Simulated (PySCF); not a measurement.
Isomers of C4H9NO: computed energies against enthalpies of formation

**Measured values to compare with.**

From CRC Handbook of Chemistry and Physics, for the gas at 298.15 K: enthalpy of formation of `CC(C)C(N)=O` -282.6 kJ/mol; enthalpy of formation of `CCCC(N)=O` -282 kJ/mol; enthalpy of formation of `CC(=O)N(C)C` (N,N-dimethylacetamide) -228 kJ/mol.

The runs below try to reproduce these values; the comparison stands at the end.

Differences of these values give the isomerisation enthalpies. Geometries: PBE0-D3(BJ)/def2-SVP; runs in PySCF, gas phase, with a dispersion term only where the level names one. Total electronic energies (Eh):

| SMILES | PBE0-D3(BJ)/def2-SVP |
| --- | --- |
| CC(C)C(N)=O | -287.31310 |
| CCCC(N)=O | -287.31218 |
| CC(=O)N(C)C | -287.29639 |

Geometry of `CC(C)C(N)=O` (Å):
```
atom  x, y, z in Å
C1    -0.7848   -1.2913    0.2422
C2    -0.0959    0.0111   -0.1723
C3    -1.1012    1.1019   -0.5034
C4     0.8211    0.4672    0.9607
N5     2.0577   -0.0990    0.9597
O6     0.4625    1.2436    1.8220
H7    -1.4061   -1.1250    1.1359
H8    -1.4380   -1.6598   -0.5634
H9    -0.0567   -2.0817    0.4808
H10    0.5283   -0.1931   -1.0613
H11   -1.7970    0.7674   -1.2875
H12   -0.6023    2.0184   -0.8511
H13   -1.6759    1.3639    0.3965
H14    2.6914    0.1249    1.7156
H15    2.3640   -0.7245    0.2299
```

Geometry of `CCCC(N)=O` (Å):
```
atom  x, y, z in Å
C1    -2.2151   -0.4238   -0.3051
C2    -0.7526   -0.4175   -0.7161
C3     0.1585    0.1768    0.3426
C4     1.6086    0.2629   -0.1045
N5     2.4861    0.6180    0.8731
O6     1.9612    0.0452   -1.2449
H7    -2.5865    0.5974   -0.1199
H8    -2.8490   -0.8693   -1.0863
H9    -2.3739   -1.0027    0.6195
H10   -0.4144   -1.4412   -0.9445
H11   -0.6125    0.1466   -1.6513
H12   -0.1734    1.1982    0.6056
H13    0.1037   -0.4038    1.2809
H14    2.1974    0.7976    1.8229
H15    3.4622    0.7155    0.6283
```

Geometry of `CC(=O)N(C)C` (Å):
```
atom  x, y, z in Å
C1     1.9862   -0.2418    0.2553
C2     0.8106    0.7119    0.1969
O3     0.9698    1.9067    0.3647
N4    -0.4265    0.1743   -0.0538
C5    -0.7004   -1.2233   -0.2467
C6    -1.5691    1.0515   -0.0976
H7     1.8627   -1.0023    1.0411
H8     2.8748    0.3592    0.4774
H9     2.1395   -0.7642   -0.7013
H10   -1.2259   -1.3894   -1.2039
H11    0.2213   -1.8137   -0.2650
H12   -1.3453   -1.6219    0.5579
H13   -1.2188    2.0786    0.0570
H14   -2.2976    0.7927    0.6909
H15   -2.0812    0.9818   -1.0729
```

Zero-point and thermal terms are left out, so the computed numbers are electronic energies.

**Comparison with experiment**

Relative to `CC(C)C(N)=O`, the lowest by measurement, in kJ/mol (measured: enthalpies at 298.15 K; computed: electronic energies):

```csv
SMILES,measured,PBE0-D3(BJ)/def2-SVP
CC(C)C(N)=O,0.0,0.0
CCCC(N)=O,0.6,2.4
CC(=O)N(C)C,54.6,43.9
```

Measured values: -282.6 kJ/mol (298.15 K; CRC Handbook of Chemistry and Physics) for the first row; the others come from the same table. Mean unsigned miss over the other isomers: PBE0-D3(BJ)/def2-SVP 6.3 kJ/mol. The two lowest measured values lie only 0.6 kJ/mol apart, so their order may not be settled by the table. One conformer stands for `CC(C)C(N)=O` and `CCCC(N)=O`, not necessarily the lowest, while the measurement averages over conformers. Where a level misses, the cause wasn't examined.

Run times: 3 timed runs behind this (PBE0-D3(BJ)/def2-SVP geometry optimisation; inputs of 15 atoms) took 40 to 84 s of wall time each, on one thread of Arm Neoverse V1 or Arm Neoverse V2. The hosts were shared with other jobs, which can slow a run.
